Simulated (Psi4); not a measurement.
**wB97M-V/cc-pVTZ run of N2O (SMILES N#[N+][O-])**

What is the energy change on altering one bond length of N2O at wB97M-V/cc-pVTZ? 

Program for the calculation: Psi4 1.11.

1 further run of the same task is left out (set aside as unsound or not needed).

**The experiment to reproduce.**

From NIST CCCBDB, for the gas: dipole moment 0.17 D.

The results are compared with them further down.

## Step 1: Starting point

N2O: 3 atoms, total charge 0, spin state singlet. SMILES: `N#[N+][O-]`. Geometry: relaxed at PBE0-D4/def2-TZVP.

Bond lengths: N1–N2 1.118 Å, N2–O3 1.174 Å. Angles: N1–N2–O3 180.0°.

## Step 2: The energy at wB97M-V/cc-pVTZ

Input file run.py:

```python
import psi4

psi4.set_memory('1600 MB')
psi4.set_num_threads(1)
psi4.set_output_file('psi4.out', False)

geom = psi4.geometry("""
0 1
N     -0.511700     1.001300    -0.167900
N     -0.008400     0.016500    -0.002800
O      0.520100    -1.017800     0.170700
symmetry c1
no_reorient
no_com
""")

psi4.set_options({
    'puream': True,
    'e_convergence': 1e-09,
    'd_convergence': 1e-08,
    'scf_type': 'pk',
    'dft_radial_points': 99,
    'dft_spherical_points': 590,
})

E, wfn = psi4.energy("wb97m-v/cc-pVTZ", return_wfn=True)
print('E =', round(E, 9))
for k, v in sorted(psi4.core.scalar_variables().items()):
    print(f'{k:45s} {v:18.10f}')
```

Command:

```
$ python run.py
```

psi4.out, cut to the lines that bear on the results:

```text
[...]
  Running in c1 symmetry.
[...]
  Nuclear repulsion =   61.347861729966482
[...]
  Multiplicity = 1
[...]
  Nalpha       = 11
  Nbeta        = 11
[...]
    Number of basis functions: 90
[...]
   @RKS iter   1:  -184.59621831920768   -3.47774e-01   5.72422e-03 ADIIS/DIIS
[...]
   @RKS iter  11:  -184.68598111141483   -1.25056e-12   1.61286e-09 DIIS
[...]
    Orbital Energies [Eh]
    ---------------------
    Doubly Occupied:
       1A    -19.426557     2A    -14.739364     3A    -14.600880
       4A     -1.382375     5A     -1.218962     6A     -0.717595
       7A     -0.683801     8A     -0.683801     9A     -0.589142
      10A     -0.439793    11A     -0.439793
[...]
  @RKS Final Energy:  -184.68598111141483
   => Energetics <=
    Nuclear Repulsion Energy =             61.3478617299664819
    One-Electron Energy =                -372.0617018585571714
    Two-Electron Energy =                 142.1275190247097555
    DFT Exchange-Correlation Energy =     -16.1908794126982940
    Empirical Dispersion Energy =           0.0000000000000000
    VV10 Nonlocal Energy =                  0.0912194051644059
    Total Energy =                       -184.6859811114148329
[...]
 Multipole Moments:
 ------------------------------------------------------------------------------------
     Multipole            Electronic (a.u.)      Nuclear  (a.u.)        Total (a.u.)
 ------------------------------------------------------------------------------------
 L = 1.  Multiply by 2.5417464519 to convert [e a0] to [Debye]
 Dipole X            :         -0.9998534            0.9828466           -0.0170068
 Dipole Y            :          1.9566943           -1.9233633            0.0333310
 Dipole Z            :         -0.3281927            0.3225762           -0.0056165
 Magnitude           :                                                    0.0378383
[...]
```

On the terminal:

```text
E = -184.685981111
CURRENT ENERGY                                   -184.6859811114
CURRENT REFERENCE ENERGY                         -184.6859811114
DD SOLVATION ENERGY                                 0.0000000000
DFT FUNCTIONAL TOTAL ENERGY                      -184.6859811114
DFT TOTAL ENERGY                                 -184.6859811114
DFT VV10 ENERGY                                     0.0912194052
DFT XC ENERGY                                     -16.1908794127
GRID ELECTRONS ALPHA                               11.0000000101
GRID ELECTRONS BETA                                11.0000000101
GRID ELECTRONS TOTAL                               22.0000000203
NUCLEAR REPULSION ENERGY                           61.3478617300
ONE-ELECTRON ENERGY                              -372.0617018586
PCM POLARIZATION ENERGY                             0.0000000000
PE ENERGY                                           0.0000000000
SCF ITERATION ENERGY                             -184.6859811114
SCF ITERATIONS                                     11.0000000000
SCF TOTAL ENERGY                                 -184.6859811114
TWO-ELECTRON ENERGY                               142.1275190247
XC GRID RADIAL POINTS                              99.0000000000
XC GRID SPHERICAL POINTS                          590.0000000000
XC GRID TOTAL POINTS                           164725.0000000000
```

Run time: 1.7 min. Hardware: 1 thread of Intel Xeon at 2.50GHz (Skylake/Cascade Lake), shared host; peak memory 0.9 GiB.

## Step 3: The distorted shape, same level

Input file run_ase.py:

```python
import numpy as np
from ase.calculators.psi4 import Psi4
from ase import Atoms

a = Atoms(['N', 'N', 'O'], positions=[
    [-1.145919, 2.242498, -0.376106],
    [-0.642619, 1.257698, -0.211006],
    [0.520100, -1.017800, 0.170700],
])
calc = Psi4(atoms=a, method='wb97m-v', basis='cc-pVTZ', memory='1600MB', num_threads=1, charge=0, multiplicity=1, label='calc', reference='rks')
calc.psi4.set_options({'puream': True, 'e_convergence': 1e-09, 'd_convergence': 1e-08, 'scf_type': 'pk', 'dft_radial_points': 99, 'dft_spherical_points': 590})
a.calc = calc

print(f'energy: {a.get_potential_energy():.6f} eV')
```

Command:

```
$ python run_ase.py
```

calc.dat, cut to the lines that bear on the results:

```text
[...]
  Running in c1 symmetry.
[...]
  Nuclear repulsion =   42.663102517428712
[...]
  Multiplicity = 1
[...]
  Nalpha       = 11
  Nbeta        = 11
[...]
    Number of basis functions: 90
[...]
   @RKS iter   1:  -184.47705699465914   -1.24096e+00   2.91610e-03 ADIIS/DIIS
[...]
   @RKS iter  11:  -184.52883526130907   -3.24007e-12   3.29424e-09 DIIS
[...]
    Orbital Energies [Eh]
    ---------------------
    Doubly Occupied:
       1A    -19.461302     2A    -14.631217     3A    -14.628049
       4A     -1.253804     5A     -1.058792     6A     -0.690101
       7A     -0.577767     8A     -0.577767     9A     -0.556034
      10A     -0.461288    11A     -0.461288
[...]
  @RKS Final Energy:  -184.52883526130907
   => Energetics <=
    Nuclear Repulsion Energy =             42.6631025174287117
    One-Electron Energy =                -335.6139215714780448
    Two-Electron Energy =                 124.3313649039140927
    DFT Exchange-Correlation Energy =     -16.0026769422740927
    Empirical Dispersion Energy =           0.0000000000000000
    VV10 Nonlocal Energy =                  0.0932958311002801
    Total Energy =                       -184.5288352613090694
[...]
 Multipole Moments:
 ------------------------------------------------------------------------------------
     Multipole            Electronic (a.u.)      Nuclear  (a.u.)        Total (a.u.)
 ------------------------------------------------------------------------------------
 L = 1.  Multiply by 2.5417464519 to convert [e a0] to [Debye]
 Dipole X            :         -0.1014373            0.0073122           -0.0941250
 Dipole Y            :          0.1985105           -0.0143099            0.1842006
 Dipole Z            :         -0.0332956            0.0024002           -0.0308954
 Magnitude           :                                                    0.2091504
[...]
```

The script printed:

```text
energy: -5021.285369 eV
```

Run time: 99 s. Hardware: 1 thread of Intel Xeon at 2.50GHz (Skylake/Cascade Lake), shared host; peak memory 0.86 GiB.

## Step 4: What came out

At wB97M-V/cc-pVTZ:

```
                                                         quantity          value
                                        first shape: total energy  -184.68598 Eh
                                       first shape: dipole moment         0.10 D
                                         first shape: HOMO energy      -11.97 eV
                                         first shape: LUMO energy        2.40 eV
                                       first shape: HOMO–LUMO gap       14.37 eV
                                    distorted shape: total energy  -184.52884 Eh
                                   distorted shape: dipole moment         0.53 D
                                     distorted shape: HOMO energy      -12.55 eV
                                     distorted shape: LUMO energy       -3.96 eV
                                   distorted shape: HOMO–LUMO gap        8.59 eV
energy change with the N2–O3 bond stretched from 1.174 to 2.584 Å       4.276 eV
```

In words: With the N2–O3 bond stretched from 1.174 to 2.584 Å the energy rises by 4.28 eV (413 kJ/mol). The first shape isn't relaxed at this level, so the change isn't measured from a minimum. A restricted reference can't describe the breaking bond well at this length. Experiment gives 0.17 D for the dipole moment (NIST CCCBDB), so the computed value is 0.07 D (43 %) too low.
